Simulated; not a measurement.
**CHAlS (singlet): wave-function methods side by side at distance Al2–S3 = 1.609 Å, cc-pVDZ**

Aim: climb from Hartree-Fock through coupled cluster and multireference methods for CHAlS (singlet) at one geometry and basis, and see what each rung misses.

Method: cc-pVDZ, core rule «outside noble gas», up to 11 orbitals frozen; program: unnamed code, Gaussian basis.

The runs, in order: UHF; CCSD(T) on RHF; CCSD(T) on UHF; BCCD(T) on RHF; CISD; CCSDT(Q) on RHF; CCSDT(Q) on UHF; CASSCF and MRCISD+Q, 2 electrons in 2 orbitals; CASSCF and NEVPT2, 2 electrons in 2 orbitals; CASSCF and MRCISD+Q, 8 electrons in 8 orbitals; CASSCF and NEVPT2, 8 electrons in 8 orbitals.

45 further runs of the same task are left out: 4 for a mislabelled method, 37 that didn't finish, 4 set aside as unsound or not needed.

## (1) What is computed

The geometry derives from a PBE0/def2-TZVP stationary point (not a proven minimum). One bond is set to the value named and the two fragments are kept rigid.

4 atoms, charge 0, spin multiplicity 1.

Atoms are counted from 1 here; the program's logs count them from 0.

Bond lengths: C1–Al2 1.949 Å, C1–H4 1.103 Å, Al2–S3 1.609 Å. Angles: Al2–C1–H4 115.3°, C1–Al2–S3 168.7°.

In the tables R marks a restricted determinant and U an unrestricted one; 'frontier' is the active space of 8 electrons in 8 orbitals; 'pair' is the active space of 2 electrons in 2 orbitals; energies count from the table's Hartree-Fock row.

## (2) UHF

in.yaml

```yaml
crystal:
  periodic: [false, false, false]
  atoms:
    - {symbol: C, position_ang: [0.000000, -0.354726, 1.211421]}
    - {symbol: Al, position_ang: [0.000044, -0.065009, -0.715483]}
    - {symbol: S, position_ang: [0.000013, -0.141512, -2.322663]}
    - {symbol: H, position_ang: [-0.000057, 0.561246, 1.826724]}
basis:
  gaussian: {orbitals: cc-pVDZ}
magnetization: {spin_polarized: true, initial_magnetization: 0}
hamiltonian: {xc: hf}
output: {orbitals: {seedname: orbitals}}
```

Launch:

```console
dft run in.yaml --threads 1 --pin off --events-out ev --progress --plain --max-ram 2393MiB
```

Output:

```text
Functional definition: HF
  name "HF"
  cite "Fock, Z. Phys. 61, 126 (1930) doi:10.1007/BF01340294"
  parent pbe
  exchange = exact_x
  correlation = 0
551 factors; integrals over basis functions are off by at most 8.4e-4 eV
mean field evaluation 1: about -18437.7005 eV, gradient 1.4e1 eV
mean field evaluation 2: about -18437.7458 eV, gradient 1.4e1 eV
mean field evaluation 4: about -18439.4339 eV, gradient 1.4e0 eV
mean field evaluation 8: about -18439.4753 eV, gradient 3.2e-4 eV
mean field evaluation 16: about -18440.3634 eV, gradient 9.3e-2 eV
mean field evaluation 32: about -18440.2166 eV, gradient 5.1e-1 eV
mean field evaluation 64: about -18439.8919 eV, gradient 4.1e0 eV
mean field evaluation 96: about -18440.3052 eV, gradient 9.3e-1 eV
mean field evaluation 128: about -18439.4753 eV, gradient 8.3e-4 eV
mean field -18440.36343968 eV, -677.6708570811 hartree, gradient 1.3e-5 eV, S^2 0.927396; 6 other end points of the search recorded, 0 dependent functions left out
reference -18440.36343968 eV, -677.6708570811 hartree; 18, 18 occupied and 37, 37 virtual orbitals, 551 factors
Total energy: -18440.36343968 eV, -677.6708570811 hartree
```

Wall time 2.2 s (1 thread of Arm Neoverse V1, shared host).

From the report: ⟨S²⟩ of the determinant 0.927 (pure singlet: 0.00). The determinant is far from a pure spin state, so its energy mixes those of several spin states (harmless only where they are near-degenerate, as at dissociation).

The unrestricted solution breaks the spin symmetry, so the restricted determinant is unstable here.

## (3) CCSD(T) on RHF

in.yaml, as its differences from that of step 2:

```diff
@@ -9,4 +9,3 @@
   gaussian: {orbitals: cc-pVDZ}
-magnetization: {spin_polarized: true, initial_magnetization: 0}
-hamiltonian: {xc: hf}
-output: {orbitals: {seedname: orbitals}}
+magnetization: {spin_polarized: false}
+correlation: {method: ccsd_t, electrons: outside_noble_gas}
```

Launched as before.

Output (excerpt; [...] marks lines left out):

```text
Functional definition: HF
  name "HF"
  cite "Fock, Z. Phys. 61, 126 (1930) doi:10.1007/BF01340294"
  parent pbe
[...]
551 factors; integrals over basis functions are off by at most 8.4e-4 eV
[...]
mean field -18439.47529770 eV, -677.6382184653 hartree, gradient 1.5e-6 eV, S^2 0.000000; 1 other end points of the search recorded, 0 dependent functions left out; unrestricted orbitals would lower it
determinant -18439.47529770 eV, -677.6382184653 hartree, with singles and doubles -18447.86814348 eV, -677.9466498588 hartree
determinant -18437.57813540 eV, -677.5684990366 hartree, with singles and doubles -18446.12872886 eV, -677.8827275506 hartree
11 core orbitals not correlated: weight in the atoms' cores, before any rotation towards them, 1.000 or more for the frozen orbitals, at most 0.000 for the correlated occupied ones
reference -18439.47529770 eV, -677.6382184653 hartree; 7, 7 occupied and 37, 37 virtual orbitals, 551 factors
second order -7.30951660 eV of doubles, -0.00000000 eV of singles
cycle   1  -8.39576247 eV  change   -2.9e-3 eV  update   4.3e-3
[...]
cycle  10  -8.40276190 eV  change    2.5e-6 eV  update   1.2e-5
perturbative correction -0.28497175 eV, -0.0104725188 hartree
Total energy: -18448.16303135 eV, -677.9574867881 hartree
```

Run time: 1.5 s. Hardware: 1 thread of Arm Neoverse V1, shared host.

From the report: correlation -8.6877 eV; T1 0.019; largest double amplitude 0.10.

## (4) CCSD(T) on UHF

in.yaml, as its differences from that of step 3:

```diff
@@ -9,3 +9,3 @@
   gaussian: {orbitals: cc-pVDZ}
-magnetization: {spin_polarized: false}
+magnetization: {spin_polarized: true, initial_magnetization: 0}
 correlation: {method: ccsd_t, electrons: outside_noble_gas}
```

Same command.

Output (excerpt; [...] marks lines left out):

```text
Functional definition: HF
  name "HF"
  cite "Fock, Z. Phys. 61, 126 (1930) doi:10.1007/BF01340294"
  parent pbe
[...]
551 factors; integrals over basis functions are off by at most 8.4e-4 eV
[...]
mean field -18440.36343968 eV, -677.6708570811 hartree, gradient 3.0e-6 eV, S^2 0.927396; 12 other end points of the search recorded, 0 dependent functions left out
determinant -18440.36343968 eV, -677.6708570811 hartree, with singles and doubles -18448.30710260 eV, -677.9627813088 hartree
determinant -18440.17779748 eV, -677.6640348559 hartree, with singles and doubles -18448.17826564 eV, -677.9580466379 hartree
determinant -18437.07168258 eV, -677.5498872388 hartree, with singles and doubles -18445.06452562 eV, -677.8436188027 hartree
determinant -18440.36343968 eV, -677.6708570811 hartree, with singles and doubles -18448.35374966 eV, -677.9644955566 hartree
determinant -18440.17779748 eV, -677.6640348559 hartree, with singles and doubles -18448.25712031 eV, -677.9609444935 hartree
determinant -18439.47529770 eV, -677.6382184653 hartree, with singles and doubles -18447.86812142 eV, -677.9466490482 hartree
determinant -18437.57813540 eV, -677.5684990366 hartree, with singles and doubles -18446.12703600 eV, -677.8826653392 hartree
11 core orbitals not correlated: weight in the atoms' cores, before any rotation towards them, 1.000 or more for the frozen orbitals, at most 0.000 for the correlated occupied ones
reference -18440.36343968 eV, -677.6708570811 hartree; 7, 7 occupied and 37, 37 virtual orbitals, 551 factors
second order -6.90755798 eV of doubles, -0.00000000 eV of singles
cycle   1  -7.99031196 eV  change   -2.0e-6 eV  update   2.5e-6
perturbative correction -0.32262654 eV, -0.0118563065 hartree
WARN: the results are in doubt because among natural orbitals the method converges to other amplitudes
Total energy: -18448.67637818 eV, -677.9763519362 hartree
In doubt: among natural orbitals the method converges to other amplitudes
```

It took 14 s on 1 thread of Arm Neoverse V1, shared host.

From the report: ⟨S²⟩ of the determinant 0.927 (pure singlet: 0.00); correlation -8.3129 eV; T1 0.021; largest double amplitude 0.07. The determinant is far from a pure spin state, so its energy mixes those of several spin states (harmless only where they are near-degenerate, as at dissociation). The program marks this result as in doubt; its last lines say why.

## (5) BCCD(T) on RHF

in.yaml, as its differences from that of step 4:

```diff
@@ -9,3 +9,3 @@
   gaussian: {orbitals: cc-pVDZ}
-magnetization: {spin_polarized: true, initial_magnetization: 0}
-correlation: {method: ccsd_t, electrons: outside_noble_gas}
+magnetization: {spin_polarized: false}
+correlation: {method: bccd_t, electrons: outside_noble_gas}
```

Same command.

Output (excerpt; [...] marks lines left out):

```text
Functional definition: HF
  name "HF"
  cite "Fock, Z. Phys. 61, 126 (1930) doi:10.1007/BF01340294"
  parent pbe
[...]
551 factors; integrals over basis functions are off by at most 8.4e-4 eV
[...]
mean field -18439.47529770 eV, -677.6382184653 hartree, gradient 1.5e-6 eV, S^2 0.000000; 1 other end points of the search recorded, 0 dependent functions left out; unrestricted orbitals would lower it
determinant -18439.47529770 eV, -677.6382184653 hartree, with singles and doubles -18447.86814348 eV, -677.9466498588 hartree
determinant -18437.57813540 eV, -677.5684990366 hartree, with singles and doubles -18446.12872886 eV, -677.8827275506 hartree
11 core orbitals not correlated: weight in the atoms' cores, before any rotation towards them, 1.000 or more for the frozen orbitals, at most 0.000 for the correlated occupied ones
reference -18439.47529770 eV, -677.6382184653 hartree; 7, 7 occupied and 37, 37 virtual orbitals, 551 factors
second order -7.30951660 eV of doubles, -0.00000000 eV of singles
cycle   1  -8.38089386 eV  change    1.2e-2 eV  update   9.9e-3
[...]
cycle  11  -8.38758192 eV  change   -3.4e-6 eV  update   1.1e-5
perturbative correction -0.30079751 eV, -0.0110541046 hartree
Total energy: -18448.16367713 eV, -677.9575105202 hartree
```

Wall time 1.8 s (1 thread of Arm Neoverse V1, shared host).

From the report: correlation -8.6884 eV; largest double amplitude 0.11.

## (6) CISD

in.yaml, as its differences from that of step 5:

```diff
@@ -9,3 +9,2 @@
   gaussian: {orbitals: cc-pVDZ}
-magnetization: {spin_polarized: false}
-correlation: {method: bccd_t, electrons: outside_noble_gas}
+correlation: {active_space: {ras: {orbitals: [7, 0, 37], electrons: 14, max_holes: 2, max_particles: 2}, fixed_orbitals: true}}
```

Launched as before.

Output:

```text
Functional definition: HF
  name "HF"
  cite "Fock, Z. Phys. 61, 126 (1930) doi:10.1007/BF01340294"
  parent pbe
  exchange = exact_x
  correlation = 0
551 factors; integrals over basis functions are off by at most 8.4e-4 eV
mean field evaluation 1: about -18437.7005 eV, gradient 2.0e1 eV
mean field evaluation 2: about -18437.7458 eV, gradient 2.0e1 eV
mean field evaluation 4: about -18439.4339 eV, gradient 2.0e0 eV
mean field evaluation 8: about -18439.4751 eV, gradient 1.2e-1 eV
mean field -18439.47529770 eV, -677.6382184653 hartree, gradient 1.5e-6 eV, S^2 0.000000; 0 other end points of the search recorded, 0 dependent functions left out
reference -18439.47529770 eV, -677.6382184653 hartree; 18, 18 occupied and 37, 37 virtual orbitals, 551 factors
state -18446.96037112 eV, -677.9132898398 hartree
Total energy: -18446.96037112 eV, -677.9132898398 hartree
```

Run time: 2 s. Hardware: 1 thread of Arm Neoverse V1, shared host.

From the report: 95,572 determinants.

## (7) CCSDT(Q) on RHF

in.yaml, as its differences from that of step 6:

```diff
@@ -9,2 +9,3 @@
   gaussian: {orbitals: cc-pVDZ}
-correlation: {active_space: {ras: {orbitals: [7, 0, 37], electrons: 14, max_holes: 2, max_particles: 2}, fixed_orbitals: true}}
+magnetization: {spin_polarized: false}
+correlation: {method: ccsdt_q, electrons: outside_noble_gas}
```

Launched as before.

Output (excerpt; [...] marks lines left out):

```text
Functional definition: HF
  name "HF"
  cite "Fock, Z. Phys. 61, 126 (1930) doi:10.1007/BF01340294"
  parent pbe
[...]
1031 factors; integrals over basis functions are off by at most 1.7e-7 eV
[...]
mean field -18439.47545890 eV, -677.6382243892 hartree, gradient 1.5e-6 eV, S^2 0.000000; 1 other end points of the search recorded, 0 dependent functions left out; unrestricted orbitals would lower it
determinant -18439.47545890 eV, -677.6382243892 hartree, with singles and doubles -18447.86831632 eV, -677.9466562104 hartree
determinant -18437.57830333 eV, -677.5685052079 hartree, with singles and doubles -18446.12891258 eV, -677.8827343022 hartree
11 core orbitals not correlated: weight in the atoms' cores, before any rotation towards them, 1.000 or more for the frozen orbitals, at most 0.000 for the correlated occupied ones
reference -18439.47545890 eV, -677.6382243892 hartree; 7, 7 occupied and 37, 37 virtual orbitals, 1031 factors
second order -7.30954631 eV of doubles, -0.00000000 eV of singles
cycle   1  -8.02490541 eV  change   -7.2e-1 eV  update   9.4e-2
[...]
cycle  25  -8.74153690 eV  change   -3.5e-7 eV  update   1.6e-6
perturbative correction -0.02942942 eV, -0.0010815112 hartree
Total energy: -18448.24642522 eV, -677.9605514562 hartree
```

Wall time 48 s (1 thread of Arm Neoverse V1, shared host); peak memory 0.41 GiB.

From the report: correlation -8.7710 eV; T1 0.023; largest double amplitude 0.16.

## (8) CCSDT(Q) on UHF

in.yaml, as its differences from that of step 7:

```diff
@@ -9,3 +9,3 @@
   gaussian: {orbitals: cc-pVDZ}
-magnetization: {spin_polarized: false}
+magnetization: {spin_polarized: true, initial_magnetization: 0}
 correlation: {method: ccsdt_q, electrons: outside_noble_gas}
```

The command is unchanged.

Output (excerpt; [...] marks lines left out):

```text
Functional definition: HF
  name "HF"
  cite "Fock, Z. Phys. 61, 126 (1930) doi:10.1007/BF01340294"
  parent pbe
[...]
1031 factors; integrals over basis functions are off by at most 1.7e-7 eV
[...]
mean field -18440.36360363 eV, -677.6708631059 hartree, gradient 3.1e-6 eV, S^2 0.927397; 12 other end points of the search recorded, 0 dependent functions left out
determinant -18440.36360363 eV, -677.6708631059 hartree, with singles and doubles -18448.30727520 eV, -677.9627876519 hartree
determinant -18440.17796303 eV, -677.6640409398 hartree, with singles and doubles -18448.17843802 eV, -677.9580529729 hartree
determinant -18437.07185522 eV, -677.5498935832 hartree, with singles and doubles -18445.06471669 eV, -677.8436258245 hartree
determinant -18440.36360363 eV, -677.6708631059 hartree, with singles and doubles -18448.35392212 eV, -677.9645018945 hartree
determinant -18440.17796303 eV, -677.6640409398 hartree, with singles and doubles -18448.25729224 eV, -677.9609508118 hartree
determinant -18439.47545890 eV, -677.6382243892 hartree, with singles and doubles -18447.86829398 eV, -677.9466553896 hartree
determinant -18437.57830333 eV, -677.5685052079 hartree, with singles and doubles -18446.12721785 eV, -677.8826720217 hartree
11 core orbitals not correlated: weight in the atoms' cores, before any rotation towards them, 1.000 or more for the frozen orbitals, at most 0.000 for the correlated occupied ones
reference -18440.36360363 eV, -677.6708631059 hartree; 7, 7 occupied and 37, 37 virtual orbitals, 1031 factors
second order -6.90757772 eV of doubles, -0.00000000 eV of singles
cycle   1  -7.59386707 eV  change   -6.9e-1 eV  update   8.8e-2
[...]
cycle  42  -8.59263330 eV  change    2.3e-8 eV  update   9.1e-8
perturbative correction -0.09197891 eV, -0.0033801625 hartree
WARN: the results are in doubt because among natural orbitals full CI differs from the method by +1.045 eV
Total energy: -18449.04821583 eV, -677.9900167178 hartree
In doubt: among natural orbitals full CI differs from the method by +1.045 eV
```

It took 4.7 min on 1 thread of Arm Neoverse V1, shared host; peak memory 0.8 GiB.

From the report: ⟨S²⟩ of the determinant 0.927 (pure singlet: 0.00); correlation -8.6846 eV; T1 0.075; largest double amplitude 0.28. The determinant is far from a pure spin state, so its energy mixes those of several spin states (harmless only where they are near-degenerate, as at dissociation). Mind the lines of doubt at the end of the log.

## (9) CASSCF and MRCISD+Q, 2 electrons in 2 orbitals

in.yaml, as its differences from that of step 8:

```diff
@@ -9,3 +9,2 @@
   gaussian: {orbitals: cc-pVDZ}
-magnetization: {spin_polarized: true, initial_magnetization: 0}
-correlation: {method: ccsdt_q, electrons: outside_noble_gas}
+correlation: {method: fic_mrcisd_q, electrons: outside_noble_gas, active_space: {window: {electrons: 2, orbitals: 2}}}
```

Launched as before.

Output (excerpt; [...] marks lines left out):

```text
Functional definition: HF
  name "HF"
  cite "Fock, Z. Phys. 61, 126 (1930) doi:10.1007/BF01340294"
  parent pbe
[...]
551 factors; integrals over basis functions are off by at most 8.4e-4 eV
[...]
mean field -18439.47529770 eV, -677.6382184653 hartree, gradient 1.5e-6 eV, S^2 0.000000; 0 other end points of the search recorded, 0 dependent functions left out; unrestricted orbitals would lower it
reference -18439.47529770 eV, -677.6382184653 hartree; 18, 18 occupied and 37, 37 virtual orbitals, 551 factors
state -18439.99404190 eV, -677.6572819628 hartree
contracted CI cycle   1: correlation 0.00000000 eV, 0.0000000000 hartree, residual 2.16e1 eV
contracted CI cycle   2: correlation -6.91137535 eV, -0.2539883596 hartree, residual 3.24e0 eV
contracted CI cycle   3: correlation -7.11238190 eV, -0.2613752137 hartree, residual 1.02e0 eV
[...]
contracted CI cycle   5: correlation -7.18323283 eV, -0.2639789374 hartree, residual 2.59e-1 eV
contracted CI cycle   6: correlation -7.18510837 eV, -0.2640478624 hartree, residual 1.48e-1 eV
contracted CI cycle   7: correlation -7.18571759 eV, -0.2640702506 hartree, residual 7.53e-2 eV
contracted CI cycle   8: correlation -7.18586063 eV, -0.2640755074 hartree, residual 3.49e-2 eV
contracted CI cycle   9: correlation -7.18588727 eV, -0.2640764863 hartree, residual 1.58e-2 eV
contracted CI cycle  10: correlation -7.18589267 eV, -0.2640766848 hartree, residual 6.68e-3 eV
contracted CI cycle  11: correlation -7.18589364 eV, -0.2640767205 hartree, residual 2.77e-3 eV
contracted CI cycle  12: correlation -7.18589381 eV, -0.2640767267 hartree, residual 1.17e-3 eV
state -18439.87452365 eV, -677.6528897482 hartree; corrected -18448.01070028 eV, -677.9518887244 hartree
state -18439.99404190 eV, -677.6572819628 hartree; corrected -18448.05152055 eV, -677.9533888419 hartree
[...]
Total energy: -18448.05152055 eV, -677.9533888419 hartree
```

Run time: 3.2 s. Hardware: 1 thread of Arm Neoverse V1, shared host.

From the report: 4 determinants; active occupations 1.93, 0.07.

## (10) CASSCF and NEVPT2, 2 electrons in 2 orbitals

in.yaml, as its differences from that of step 9:

```diff
@@ -9,2 +9,2 @@
   gaussian: {orbitals: cc-pVDZ}
-correlation: {method: fic_mrcisd_q, electrons: outside_noble_gas, active_space: {window: {electrons: 2, orbitals: 2}}}
+correlation: {method: sc_nevpt2, electrons: outside_noble_gas, active_space: {window: {electrons: 2, orbitals: 2}}}
```

Same command.

Output (excerpt; [...] marks lines left out):

```text
Functional definition: HF
  name "HF"
  cite "Fock, Z. Phys. 61, 126 (1930) doi:10.1007/BF01340294"
  parent pbe
[...]
551 factors; integrals over basis functions are off by at most 8.4e-4 eV
[...]
mean field -18439.47529770 eV, -677.6382184653 hartree, gradient 1.5e-6 eV, S^2 0.000000; 0 other end points of the search recorded, 0 dependent functions left out; unrestricted orbitals would lower it
reference -18439.47529770 eV, -677.6382184653 hartree; 18, 18 occupied and 37, 37 virtual orbitals, 551 factors
state -18439.99404190 eV, -677.6572819628 hartree
state -18439.99404190 eV, -677.6572819628 hartree; corrected -18446.83390792 eV, -677.9086424030 hartree
state -18439.87452365 eV, -677.6528897482 hartree
state -18439.87452365 eV, -677.6528897482 hartree; corrected -18446.76264756 eV, -677.9060236331 hartree
state -18439.99404190 eV, -677.6572819628 hartree; corrected -18446.83390792 eV, -677.9086424030 hartree
[...]
Total energy: -18446.83390792 eV, -677.9086424030 hartree
```

Wall time 2.3 s (1 thread of Arm Neoverse V1, shared host).

From the report: 4 determinants; active occupations 1.93, 0.07.

(Part 1 of 2 ends here.)
